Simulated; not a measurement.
With r²SCAN (plane waves, PAW), TiCo in the CsCl type structure (Pm-3m) relaxes to a = 2.989 Å. Against the elements it lies at -0.41 eV/atom, with no fitted shifts.

Electronic character: metallic (no gap). The magnetic state found is ferrimagnetic. The net moment is 0.45 μB per atom.

The bulk modulus is 1610 kbar. The elastic constants imply a Debye temperature near 510 K. Bader charges are Ti +1.32, Co -1.32 e.

Measured, for comparison: a (Å) 2.995 [room temperature; as given in arXiv:1910.09660] against 2.989; B₀ (GPa) 154 [room temperature; as given in arXiv:1910.09660] against 161; ΔH_f (eV/atom) -0.43 [room temperature; 298 K; as given in Amanda Wang, Ryan Kingsbury, Matthew McDermott et al., Scientific Reports (2021), doi:10.1038/s41598-021-94550-5] against -0.41. The calculation is for a static lattice.

The cell was relaxed with r²SCAN under the symmetry of its start, as lowered by the spin order. The final state is ferrimagnetic, chosen from 4 collinear starts compared on coarse meshes (ties went to the first, and starts can fall back to one state), not a proven ground state. Other orbital occupations within this spin state were not tried. For itinerant 3d metals, meta-GGAs of the SCAN family and hybrids are commonly reported to give too large moments. As this level gives no gap, shear constants depend on the k-mesh and smearing (Fermi–Dirac, 0.1 eV here). The references are the lowest solids computed at this level, not always the standard phases.

Potentials: the later of the program's two PAW sets.
